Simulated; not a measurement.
# SiO+ (quartet): correlated methods under varied settings

Aim: run SiO+ (quartet) at one geometry under a spread of methods and options, and see what each costs and gives.

Program: an electronic-structure code, Gaussian basis. Level of theory: the settings change from run to run. These are calculated values, not measurements.

18 further runs of the same task are left out: 7 that didn't finish, 11 set aside as unsound or not needed.

### Step 1. The geometry

The geometry is a PBE0/def2-TZVP stationary point (not a proven minimum) of the parent state, kept for this charge and spin.

2 atoms, charge 1, spin multiplicity 4.

Atoms are counted from 1 here; the program's logs count them from 0.

Bond lengths: Si1–O2 1.724 Å.

### Step 2. BCCD(T) on UHF/6-31G

Contents of in.yaml:

```yaml
crystal:
  periodic: [false, false, false]
  atoms:
    - {symbol: Si, position_ang: [0.000000, 0.000000, 0.000000]}
    - {symbol: O, position_ang: [0.000000, 0.000000, 1.723500]}
basis:
  gaussian: {orbitals: 6-31G}
total_charge: 1
magnetization: {spin_polarized: true, initial_magnetization: 3}
correlation: {method: bccd_t, electrons: all}
```

The run is started by

```bash
dft run in.yaml --threads 1 --pin off --events-out ev --progress --plain --max-ram 2393MiB
```

Log (excerpt; [...] marks lines left out):

```text
Functional definition: HF
  name "HF"
  cite "Fock, Z. Phys. 61, 126 (1930) doi:10.1007/BF01340294"
  parent pbe
[...]
215 factors; integrals over basis functions are off by at most 1.4e-4 eV
[...]
mean field -9885.08879073 eV, -363.2703127056 hartree, gradient 2.2e-6 eV, S^2 3.796261; 17 other end points of the search recorded, 0 dependent functions left out
determinant -9885.08879073 eV, -363.2703127056 hartree, with singles and doubles -9888.43737532 eV, -363.3933709193 hartree
determinant -9884.83973265 eV, -363.2611599899 hartree, with singles and doubles -9888.07522386 eV, -363.3800620987 hartree
determinant -9884.41458861 eV, -363.2455362346 hartree, with singles and doubles -9886.98742327 eV, -363.3400861642 hartree
determinant -9881.74108827 eV, -363.1472869091 hartree, with singles and doubles -9885.13337686 eV, -363.2719512154 hartree
determinant -9885.08879073 eV, -363.2703127056 hartree, with singles and doubles -9888.45827393 eV, -363.3941389293 hartree
determinant -9884.83973265 eV, -363.2611599899 hartree, with singles and doubles -9888.07871089 eV, -363.3801902448 hartree
reference -9885.08879073 eV, -363.2703127056 hartree; 12, 9 occupied and 10, 13 virtual orbitals, 215 factors
second order -2.77157522 eV of doubles, -0.00000000 eV of singles
cycle   1  -3.32211099 eV  change    4.7e-2 eV  update   1.7e-2
[...]
cycle  13  -3.32279157 eV  change    7.2e-6 eV  update   1.9e-5
perturbative correction -0.16545842 eV, -0.0060804846 hartree
Total energy: -9888.57704072 eV, -363.3985035281 hartree
```

Wall time 2.2 s (1 thread of Intel Xeon Platinum 8488C, shared host).

From the report: ⟨S²⟩ of the determinant 3.796 (pure quartet: 3.75); correlation -3.4882 eV; largest double amplitude 0.14.

### Step 3. MP2 on UHF/6-31G

Changes to in.yaml since step 2:

```diff
@@ -9,2 +9,2 @@
 magnetization: {spin_polarized: true, initial_magnetization: 3}
-correlation: {method: bccd_t, electrons: all}
+correlation: {method: mp2, electrons: outside_noble_gas}
```

The command is unchanged.

Log (excerpt; [...] marks lines left out):

```text
Functional definition: HF
  name "HF"
  cite "Fock, Z. Phys. 61, 126 (1930) doi:10.1007/BF01340294"
  parent pbe
[...]
215 factors; integrals over basis functions are off by at most 1.4e-4 eV
[...]
mean field -9885.08879073 eV, -363.2703127056 hartree, gradient 2.2e-6 eV, S^2 3.796261; 16 other end points of the search recorded, 0 dependent functions left out
6 core orbitals not correlated: weight in the atoms' cores, before any rotation towards them, 1.000 or more for the frozen orbitals, at most 0.000 for the correlated occupied ones
reference -9885.08879073 eV, -363.2703127056 hartree; 6, 3 occupied and 10, 13 virtual orbitals, 215 factors
second order -2.64409728 eV of doubles, -0.00000000 eV of singles
Total energy: -9887.73288802 eV, -363.3674814885 hartree
```

It took 0.57 s on 1 thread of Intel Xeon Platinum 8488C, shared host.

From the report: ⟨S²⟩ of the determinant 3.796 (pure quartet: 3.75).

### Step 4. BCCD(T) on ROHF/6-31G*

Contents of in.yaml:

```yaml
crystal:
  periodic: [false, false, false]
  atoms:
    - {symbol: Si, position_ang: [0.000000, 0.000000, 0.000000]}
    - {symbol: O, position_ang: [0.000000, 0.000000, 1.723500]}
basis:
  gaussian: {orbitals: "6-31G*"}
total_charge: 1
magnetization: {spin_polarized: false, initial_magnetization: 3}
correlation: {method: bccd_t, electrons: outside_noble_gas}
```

The command is unchanged.

Log (excerpt; [...] marks lines left out):

```text
Functional definition: HF
  name "HF"
  cite "Fock, Z. Phys. 61, 126 (1930) doi:10.1007/BF01340294"
  parent pbe
[...]
292 factors; integrals over basis functions are off by at most 7.2e-4 eV
[...]
mean field -9886.02986668 eV, -363.3048966088 hartree, gradient 3.1e-6 eV, S^2 3.750000; 16 other end points of the search recorded, 0 dependent functions left out
[...]
determinant -9886.02986668 eV, -363.3048966088 hartree, with singles and doubles -9891.43078341 eV, -363.5033766375 hartree
determinant -9885.73005947 eV, -363.2938788969 hartree, with singles and doubles -9891.08042360 eV, -363.4905011523 hartree
determinant -9885.25415535 eV, -363.2763897434 hartree, with singles and doubles -9890.21508173 eV, -363.4587004250 hartree
determinant -9885.25189933 eV, -363.2763068358 hartree, with singles and doubles -9890.14270473 eV, -363.4560406193 hartree
determinant -9882.88828709 eV, -363.1894456882 hartree, with singles and doubles -9888.08478128 eV, -363.3804133273 hartree
determinant -9886.02986668 eV, -363.3048966088 hartree, with singles and doubles -9891.44277108 eV, -363.5038171766 hartree
determinant -9885.73005947 eV, -363.2938788969 hartree, with singles and doubles -9891.08665737 eV, -363.4907302389 hartree
6 core orbitals not correlated: weight in the atoms' cores, before any rotation towards them, 1.000 or more for the frozen orbitals, at most 0.000 for the correlated occupied ones
reference -9886.02986668 eV, -363.3048966088 hartree; 6, 3 occupied and 22, 25 virtual orbitals, 292 factors
second order -4.71525307 eV of doubles, -0.12493344 eV of singles
cycle   1  -5.39256161 eV  change    2.0e-2 eV  update   2.9e-2
[...]
cycle  13  -5.39069686 eV  change    1.4e-6 eV  update   1.0e-5
perturbative correction -0.20265232 eV, -0.0074473355 hartree
Total energy: -9891.62321586 eV, -363.5104484000 hartree
```

Run time: 3.1 s. Hardware: 1 thread of Intel Xeon Platinum 8488C, shared host.

From the report: correlation -5.5933 eV; largest double amplitude 0.07.

### Step 5. CCSDT on UHF/6-31G

Contents of in.yaml:

```yaml
crystal:
  periodic: [false, false, false]
  atoms:
    - {symbol: Si, position_ang: [0.000000, 0.000000, 0.000000]}
    - {symbol: O, position_ang: [0.000000, 0.000000, 1.723500]}
basis:
  gaussian: {orbitals: 6-31G}
total_charge: 1
magnetization: {spin_polarized: true, initial_magnetization: 3}
correlation: {method: ccsdt, electrons: outside_noble_gas}
accuracy: high
output: {forces: true}
```

Same command.

Log (excerpt; [...] marks lines left out):

```text
Functional definition: HF
  name "HF"
  cite "Fock, Z. Phys. 61, 126 (1930) doi:10.1007/BF01340294"
  parent pbe
[...]
405 factors; integrals over basis functions are off by at most 2.7e-9 eV
[...]
mean field -9885.08892910 eV, -363.2703177904 hartree, gradient 2.7e-8 eV, S^2 3.796262; 17 other end points of the search recorded, 0 dependent functions left out
determinant -9885.08892910 eV, -363.2703177904 hartree, with singles and doubles -9888.31823903 eV, -363.3889927414 hartree
determinant -9884.83987963 eV, -363.2611653914 hartree, with singles and doubles -9887.95524809 eV, -363.3756530706 hartree
determinant -9884.41473920 eV, -363.2455417686 hartree, with singles and doubles -9886.86760270 eV, -363.3356828398 hartree
determinant -9881.74125461 eV, -363.1472930222 hartree, with singles and doubles -9885.01530040 eV, -363.2676119858 hartree
determinant -9885.08892910 eV, -363.2703177904 hartree, with singles and doubles -9888.33968015 eV, -363.3897806883 hartree
determinant -9884.83987963 eV, -363.2611653914 hartree, with singles and doubles -9887.95882159 eV, -363.3757843943 hartree
6 core orbitals not correlated: weight in the atoms' cores, before any rotation towards them, 1.000 or more for the frozen orbitals, at most 0.000 for the correlated occupied ones
reference -9885.08892910 eV, -363.2703177904 hartree; 6, 3 occupied and 10, 13 virtual orbitals, 405 factors
second order -2.64414314 eV of doubles, -0.00000000 eV of singles
cycle   1  -2.85982911 eV  change   -2.2e-1 eV  update   8.4e-2
[...]
cycle  48  -3.57990540 eV  change  -9.4e-10 eV  update  4.0e-10
WARN: these amplitudes may be one of several solutions (largest doubles amplitude 0.76, level shift 0.00 eV)
[...]
Total energy: -9888.66883449 eV, -363.4018768871 hartree
Atom 0 at     0.000000     0.000000     0.000000 Å, force     0.000000     0.000000    -3.348895 eV/Å
Atom 1 at     0.000000     0.000000     1.723500 Å, force    -0.000000    -0.000000     3.348895 eV/Å
Dipole moment:     0.000000    -0.000000    -0.665241 e Å
```

Wall time 6.5 s (1 thread of Intel Xeon Platinum 8488C, shared host).

From the report: ⟨S²⟩ of the determinant 3.796 (pure quartet: 3.75); correlation -3.5799 eV; T1 0.052; largest double amplitude 0.76. The report flags that the cluster equations may have other roots.

### Step 6. MRCISD+Q(relaxed)(3,6)/cc-pVDZ

Contents of in.yaml:

```yaml
crystal:
  periodic: [false, false, false]
  atoms:
    - {symbol: Si, position_ang: [0.000000, 0.000000, 0.000000]}
    - {symbol: O, position_ang: [0.000000, 0.000000, 1.723500]}
basis:
  gaussian: {orbitals: cc-pVDZ}
total_charge: 1
magnetization: {spin_polarized: false, initial_magnetization: 3}
correlation: {method: fic_mrcisd_q_relaxed, electrons: valence, active_space: {window: {electrons: 3, orbitals: 6}}}
```

Launched as before.

Log (excerpt; [...] marks lines left out):

```text
Functional definition: HF
  name "HF"
  cite "Fock, Z. Phys. 61, 126 (1930) doi:10.1007/BF01340294"
  parent pbe
[...]
314 factors; integrals over basis functions are off by at most 6.1e-4 eV
[...]
mean field -9886.54468157 eV, -363.3238157071 hartree, gradient 1.1e-6 eV, S^2 3.750000; 16 other end points of the search recorded, 0 dependent functions left out
reference -9886.54468157 eV, -363.3238157071 hartree; 12, 9 occupied and 20, 23 virtual orbitals, 314 factors
state -9886.62720425 eV, -363.3268483595 hartree
contracted CI cycle   1: correlation -0.00000000 eV, -0.0000000000 hartree, residual 2.31e1 eV
contracted CI cycle   2: correlation -4.87576069 eV, -0.1791809003 hartree, residual 4.25e0 eV
contracted CI cycle   3: correlation -5.16344830 eV, -0.1897532250 hartree, residual 1.81e0 eV
[...]
contracted CI cycle   6: correlation -5.23833627 eV, -0.1925053072 hartree, residual 1.38e-1 eV
contracted CI cycle   7: correlation -5.23873822 eV, -0.1925200785 hartree, residual 7.62e-2 eV
contracted CI cycle   8: correlation -5.23886638 eV, -0.1925247885 hartree, residual 3.85e-2 eV
contracted CI cycle   9: correlation -5.23889377 eV, -0.1925257949 hartree, residual 1.83e-2 eV
contracted CI cycle  10: correlation -5.23890089 eV, -0.1925260568 hartree, residual 8.77e-3 eV
contracted CI cycle  11: correlation -5.23890273 eV, -0.1925261242 hartree, residual 4.74e-3 eV
contracted CI cycle  12: correlation -5.23890322 eV, -0.1925261422 hartree, residual 2.23e-3 eV
contracted CI cycle  13: correlation -5.23890331 eV, -0.1925261457 hartree, residual 9.72e-4 eV
contracted CI cycle  14: correlation -5.23890333 eV, -0.1925261463 hartree, residual 3.83e-4 eV
state -9886.62720425 eV, -363.3268483595 hartree; corrected -9892.33589114 eV, -363.5366387334 hartree
Total energy: -9892.33589114 eV, -363.5366387334 hartree
```

Run time: 4 s. Hardware: 1 thread of Intel Xeon Platinum 8488C, shared host.

From the report: 10 determinants; active occupations 1.00, 1.00, 1.00, 0.00, 0.00, 0.00.

### Step 7. All runs side by side

Where basis and cores are those of an earlier FCI/6-31G run (-9888.7081 eV), and the state is the same kind, the miss against it is given. † marks a result that the program doubts.

```csv
level,correlated,functions,energy (eV),from FCI (meV),time
BCCD(T) on UHF/6-31G,all,22,-9888.5770,,2.2 s
MP2 on UHF/6-31G,outside noble gas,22,-9887.7329,975.2,0.57 s
BCCD(T) on ROHF/6-31G*,outside noble gas,34,-9891.6232,,3.1 s
CCSDT on UHF/6-31G †,outside noble gas,22,-9888.6688,39.3,6.5 s
"MRCISD+Q(relaxed)(3,6)/cc-pVDZ",valence,32,-9892.3359,,4 s
```

### Step 8. Outcome

| quantity | value |
| --- | --- |
| runs | 5 |
| quickest | MP2 on UHF/6-31G, 0.57 s |
| slowest | CCSDT on UHF/6-31G †, 6.5 s |

Total energies in different bases, with other cores or another treatment of relativity can't be set against each other. CCSDT on UHF/6-31G † took 11 times as long as MP2 on UHF/6-31G; the jobs differ in more than the method. Among the correlated runs with a miss given, it spans +39 to +975 meV.
